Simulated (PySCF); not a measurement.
# N-Ethylacetamide (C4H9NO): NMR shifts, electronic excitations and K edges in gas and solvents, part 2 of 2

PySCF 2.14.0. Atoms count from 0. The steps go on from the part before.

## (8) Excited states and response: PBE0/def2-SVPD in chloroform

The job: settings as JSON, then the geometry in Å.

```
{"job": {"kind": "uv", "xc": "PBE0", "basis": "def2-SVPD", "solvent": "chloroform", "nstates": 6, "ntriplets": 0}, "charge": 0, "multiplicity": 1}
C     -2.129240    -0.222175     0.197232
C     -1.131399    -0.106474    -0.943247
N      0.221647    -0.414447    -0.548541
C      1.203277     0.531324    -0.488568
C      2.541519     0.018255    -0.000223
O      1.021380     1.689925    -0.805041
H     -2.152914    -1.242147     0.613933
H     -1.872678     0.471889     1.011478
H     -3.145738     0.017447    -0.150082
H     -1.100565     0.923829    -1.325133
H     -1.431399    -0.757253    -1.783055
H      0.430893    -1.351044    -0.229112
H      2.463544    -0.356699     1.032062
H      2.902305    -0.807113    -0.632910
H      3.263811     0.841557    -0.030420
```

Level: TDDFT PBE0/def2-SVPD, vertical, IEF-PCM chloroform (non-equilibrium linear response), core orbitals frozen in the response.

What it wrote:

```text
coarse grid: 12072 points
cycle   1  E = -287.1571894482  dE =  6.396e-01  |g| = 7.852e-01  |ddm| = 5.268e+00
cycle   2  E = -286.8229598895  dE =  3.342e-01  |g| = 1.519e+00  |ddm| = 3.164e+00
cycle   3  E = -287.2791604220  dE = -4.562e-01  |g| = 1.662e-01  |ddm| = 2.343e+00
cycle   4  E = -287.2849115117  dE = -5.751e-03  |g| = 5.705e-02  |ddm| = 2.439e-01
cycle   5  E = -287.2855587098  dE = -6.472e-04  |g| = 1.776e-02  |ddm| = 7.300e-02
cycle   6  E = -287.2856293333  dE = -7.062e-05  |g| = 3.171e-03  |ddm| = 2.478e-02
cycle   7  E = -287.2856314207  dE = -2.087e-06  |g| = 6.905e-04  |ddm| = 5.329e-03
final grid: 115384 points
cycle   8  E = -287.3282857624  dE = -2.264e-05  |g| = 1.088e-02  |ddm| = 1.059e-01
cycle   9  E = -287.3282366796  dE =  4.908e-05  |g| = 1.915e-02  |ddm| = 3.150e-02
cycle  10  E = -287.3283105954  dE = -7.392e-05  |g| = 2.114e-03  |ddm| = 2.123e-02
cycle  11  E = -287.3283115885  dE = -9.931e-07  |g| = 1.094e-04  |ddm| = 2.529e-03
cycle  12  E = -287.3283115904  dE = -1.878e-09  |g| = 7.514e-05  |ddm| = 3.130e-04
cycle  13  E = -287.3283115917  dE = -1.300e-09  |g| = 1.377e-05  |ddm| = 1.330e-04
cycle  14  E = -287.3283115917  dE = -4.025e-11  |g| = 4.304e-06  |ddm| = 2.580e-05
converged SCF energy = -287.3283115917

Static polarisability (au): isotropic 76.055, principal 62.700 76.358 89.108

Singlet excitations
state   eV       nm        f      main configurations
  1   5.9467    208.5   0.00117   H-1->L 0.69, H-1->L+1 0.25
  2   6.7858    182.7   0.05909   H->L 0.67, H->L+1 0.30
  3   7.0165    176.7   0.16178   H->L+1 0.57, H->L 0.25, H-1->L+1 0.11
  4   7.1045    174.5   0.10205   H-1->L+1 0.61, H-1->L 0.25
  5   7.7799    159.4   0.01312   H->L+2 0.70, H->L+3 0.25
  6   7.9010    156.9   0.00911   H->L+3 0.43, H->L+4 0.30, H->L+2 0.21
```

Wall time 23 s (1 thread, shared host).

Key values: HOMO -7.36 eV, LUMO 0.59 eV; lowest singlet 5.95 eV.

## (9) Ultraviolet spectrum: PBE0/def2-SVPD in water

Same as in step 8 but for these lines:

```diff
@@ -1,2 +1,2 @@
-{"job": {"kind": "uv", "xc": "PBE0", "basis": "def2-SVPD", "solvent": "chloroform", "nstates": 6, "ntriplets": 0}, "charge": 0, "multiplicity": 1}
+{"job": {"kind": "uv", "xc": "PBE0", "basis": "def2-SVPD", "solvent": "water", "nstates": 6, "ntriplets": 0}, "charge": 0, "multiplicity": 1}
 C     -2.129240    -0.222175     0.197232
```

Method: TDDFT PBE0/def2-SVPD, vertical, IEF-PCM water (non-equilibrium linear response), core orbitals frozen in the response.

What it wrote:

```text
coarse grid: 12072 points
cycle   1  E = -287.1655532843  dE =  6.313e-01  |g| = 7.775e-01  |ddm| = 5.269e+00
cycle   2  E = -286.8679422193  dE =  2.976e-01  |g| = 1.457e+00  |ddm| = 3.007e+00
cycle   3  E = -287.2838094846  dE = -4.159e-01  |g| = 1.596e-01  |ddm| = 2.182e+00
cycle   4  E = -287.2891047697  dE = -5.295e-03  |g| = 5.325e-02  |ddm| = 2.319e-01
cycle   5  E = -287.2896628560  dE = -5.581e-04  |g| = 1.697e-02  |ddm| = 6.873e-02
cycle   6  E = -287.2897275386  dE = -6.468e-05  |g| = 2.810e-03  |ddm| = 2.361e-02
cycle   7  E = -287.2897291677  dE = -1.629e-06  |g| = 6.406e-04  |ddm| = 4.842e-03
final grid: 115384 points
cycle   8  E = -287.3323671188  dE = -2.347e-05  |g| = 1.064e-02  |ddm| = 1.052e-01
cycle   9  E = -287.3323235801  dE =  4.354e-05  |g| = 1.830e-02  |ddm| = 3.072e-02
cycle  10  E = -287.3323910062  dE = -6.743e-05  |g| = 2.029e-03  |ddm| = 2.033e-02
cycle  11  E = -287.3323919182  dE = -9.120e-07  |g| = 1.071e-04  |ddm| = 2.425e-03
cycle  12  E = -287.3323919199  dE = -1.671e-09  |g| = 7.718e-05  |ddm| = 3.084e-04
cycle  13  E = -287.3323919212  dE = -1.356e-09  |g| = 1.373e-05  |ddm| = 1.340e-04
cycle  14  E = -287.3323919213  dE = -3.547e-11  |g| = 5.133e-06  |ddm| = 2.507e-05
converged SCF energy = -287.3323919213

Static polarisability (au): isotropic 83.034, principal 69.410 84.113 95.580

Singlet excitations
state   eV       nm        f      main configurations
  1   6.0344    205.5   0.00114   H-1->L 0.83, H-1->L+1 0.12
  2   6.8465    181.1   0.08880   H->L 0.63, H->L+1 0.34
  3   7.0362    176.2   0.15888   H->L+1 0.61, H->L 0.29
  4   7.2101    172.0   0.08162   H-1->L+1 0.81, H-1->L 0.12
  5   7.8348    158.2   0.01095   H->L+2 0.61, H->L+3 0.33
  6   7.9551    155.9   0.01059   H->L+3 0.40, H->L+2 0.32, H->L+4 0.23
```

Run time: 22 s. Hardware: 1 thread, shared host.

Key values: HOMO -7.37 eV, LUMO 0.58 eV; lowest singlet 6.03 eV.

## (10) K-edge absorption: BHandHLYP/aug-pcX-1+pcseg-1

Same as in step 9 but for these lines:

```diff
@@ -1,2 +1,2 @@
-{"job": {"kind": "uv", "xc": "PBE0", "basis": "def2-SVPD", "solvent": "water", "nstates": 6, "ntriplets": 0}, "charge": 0, "multiplicity": 1}
+{"job": {"kind": "xas", "xc": "BHandHLYP", "basis": {"default": "aug-pcX-1", "H": "pcseg-1"}}, "charge": 0, "multiplicity": 1}
 C     -2.129240    -0.222175     0.197232
```

Method: core-valence-separated TDA BHandHLYP/aug-pcX-1 H:pcseg-1, K edges, non-relativistic, gas phase.

What it wrote:

```text
coarse grid: 12072 points
cycle   1  E = -287.4524187780  dE =  8.330e-01  |g| = 8.145e-01  |ddm| = 4.439e+00
cycle   2  E = -287.2828832541  dE =  1.695e-01  |g| = 1.291e+00  |ddm| = 1.606e+00
cycle   3  E = -287.5873158147  dE = -3.044e-01  |g| = 9.428e-02  |ddm| = 1.064e+00
cycle   4  E = -287.5888146670  dE = -1.499e-03  |g| = 5.338e-02  |ddm| = 1.240e-01
cycle   5  E = -287.5893856434  dE = -5.710e-04  |g| = 8.483e-03  |ddm| = 5.110e-02
cycle   6  E = -287.5894029875  dE = -1.734e-05  |g| = 3.726e-03  |ddm| = 1.143e-02
cycle   7  E = -287.5894067044  dE = -3.717e-06  |g| = 8.837e-04  |ddm| = 5.022e-03
final grid: 115384 points
cycle   8  E = -287.6340187741  dE = -7.612e-05  |g| = 3.476e-03  |ddm| = 4.457e-02
cycle   9  E = -287.6340188430  dE = -6.892e-08  |g| = 3.312e-03  |ddm| = 7.039e-03
cycle  10  E = -287.6340210220  dE = -2.179e-06  |g| = 8.177e-04  |ddm| = 3.292e-03
cycle  11  E = -287.6340211252  dE = -1.033e-07  |g| = 3.142e-04  |ddm| = 7.429e-04
cycle  12  E = -287.6340211439  dE = -1.861e-08  |g| = 3.131e-05  |ddm| = 2.820e-04
cycle  13  E = -287.6340211441  dE = -2.698e-10  |g| = 1.854e-05  |ddm| = 6.293e-05
converged SCF energy = -287.6340211441

C K edge
   eV          f      from atoms
  284.913   0.08466   C3
  285.302   0.00970   C0
  285.438   0.00976   C4
  285.682   0.01431   C4
  286.001   0.02692   C0
  286.217   0.02350   C0
  286.367   0.02012   C1
  286.550   0.02629   C4
  286.603   0.00658   C0
  286.924   0.01778   C4
  287.046   0.00788   C4
  287.074   0.00715   C0
  287.235   0.00976   C1
  287.468   0.00107   C4
  287.482   0.00746   C1
  287.504   0.00215   C0
  287.622   0.01850   C1
  287.629   0.00361   C4
  287.646   0.01025   C0
  287.816   0.00187   C0

N K edge
   eV          f      from atoms
  400.092   0.02134   N2
  400.202   0.02391   N2
  402.040   0.00190   N2
  402.077   0.00348   N2
  402.175   0.00415   N2
  402.867   0.00495   N2
  403.084   0.00414   N2
  403.230   0.00158   N2

O K edge
   eV          f      from atoms
  529.539   0.04302   O5
  532.731   0.00019   O5
  533.407   0.00172   O5
  533.501   0.00266   O5
  533.630   0.00094   O5
  534.168   0.00017   O5
  534.364   0.00099   O5
  534.535   0.00072   O5
```

It took 20 s on 1 thread, shared host.

## (11) Run by run: NMR shifts

Shifts (ppm) of some atoms, chosen among heavy atoms and hydrogens apart, means over like atoms, with basis size and wall time:

| run | C3 | C1 | C4 | H11 | H12 | N2 | O5 | functions | time |
| --- | --- | --- | --- | --- | --- | --- | --- | --- | --- |
| PBE0/pcSseg-1 in chloroform | 171.5 | 34.1 | 24.7 | 4.82 | 1.91 | 143.9 | 398.0 | 147 | 13 s |
| PBE0/pcSseg-1 in water | 173.2 | 34.5 | 25.2 | 5.18 | 1.97 | 146.7 | 385.5 | 147 | 12 s |
| WP04/pcSseg-1 in chloroform | 173.3 | 37.4 | 26.0 | 4.92 | 1.90 | 140.2 | 384.3 | 147 | 12 s |
| wB97X-D/pcSseg-1 in chloroform | 173.7 | 33.9 | 25.6 | 4.77 | 1.92 | 140.2 | 393.6 | 147 | 15 s |
| measured | – | 34.4 | – | – | – | – | – | – | – |

Measured: solution, not stated per compound (mostly CDCl3 or CCl4); Pretsch, Buehlmann, Badertscher, Structure Determination of Organic Compounds, 4th ed. (2009).

## (12) Side by side: electronic excitations

Excitations and ground-state properties, with basis size and wall time:

| run | lowest singlet (eV) | brightest (eV) | f | gap (eV) | α (Å³) | μ (D) | functions | time |
| --- | --- | --- | --- | --- | --- | --- | --- | --- |
| PBE0/def2-SVPD | 5.77 | 7.08 | 0.191 | 7.74 | 9.30 | 3.81 | 195 | 26 s |
| PBE0/def2-SVPD in chloroform | 5.95 | 7.02 | 0.162 | 7.94 | 11.27 | 4.82 | 195 | 23 s |
| PBE0/def2-SVPD in water | 6.03 | 7.04 | 0.159 | 7.94 | 12.30 | 5.34 | 195 | 22 s |

The continuum's effect on the ground state:

| solvent | ε | polarisation energy (Eh) | μ (D) |
| --- | --- | --- | --- |
| chloroform | 4.71 | -0.0108 | 4.82 |
| water | 78.36 | -0.0169 | 5.34 |

## (13) Results

The summary covers parts 1 to 2.

| quantity | value |
| --- | --- |
| point group | C1 |
| rotational constants (main isotopes) | 7.57, 2.05, 1.81 GHz |
| 13C shifts against TMS (PBE0/pcSseg-1, chloroform) | 171.5, 34.1, 24.7, 18.3 ppm |
| 1H shifts against TMS (PBE0/pcSseg-1, chloroform, means over atoms taken as alike) | 4.82, 3.26, 1.91, 1.01 ppm |
| 15N shifts against NH3 (PBE0/pcSseg-1, chloroform) | 143.9 ppm |
| 17O shifts against H2O (PBE0/pcSseg-1, chloroform) | 398.0 ppm |
| measured, and computed on the same scale | C1 δ 34.4, 34.1; C0 δ 14.6, 18.3; H9 δ 3.26, 3.26; H6 δ 1.14, 1.01 ppm |
| lowest singlet (PBE0/def2-SVPD) | 5.77 eV (215 nm), f = 0.001 |
| brightest single state of those computed | state 4, 7.08 eV, f = 0.191 |
| C K edge | first line 284.91 eV, strongest 284.91 eV (f = 0.085) |
| N K edge | first line 400.09 eV, strongest 400.20 eV (f = 0.024) |
| O K edge | first line 529.54 eV, strongest 529.54 eV (f = 0.043) |
| range of the shift of O5 (PBE0/pcSseg-1 runs) | 385.5 to 398.0 ppm |
| range of the lowest singlet | 5.77 to 6.03 eV |

Over 4 steps the energy fell by 0.034 eV; of the close pairs, C0–H8 changed most, 1.086 to 1.101 Å. 2 measured 1H shifts can be compared: mean absolute error 0.06 ppm, mean signed error -0.06 ppm. Vibration and temperature are missing from the calculation, and it holds one conformer, so part of the miss against the measured shifts is not the functional's. At the C edge the strongest single line lifts a 1s electron of C3 into several orbitals, led by LUMO+7 (weight 0.40), and it is the first line. At the O edge the strongest single line lifts a 1s electron of O5 into several orbitals, led by LUMO+7 (weight 0.51), and it is the first line. Absolute edge energies from this method are off by several eV; spacings are better. At one level, PBE0/pcSseg-1: Across the 2 runs the shift of O5 moves most, between 385.5 (PBE0/pcSseg-1 in water) and 398.0 ppm (PBE0/pcSseg-1 in chloroform). The lowest singlet runs from 5.77 eV (PBE0/def2-SVPD) to 6.03 eV (PBE0/def2-SVPD in water), while the orbital gap spans 7.74 to 7.94 eV. The lowest state need not be the same one in every run.
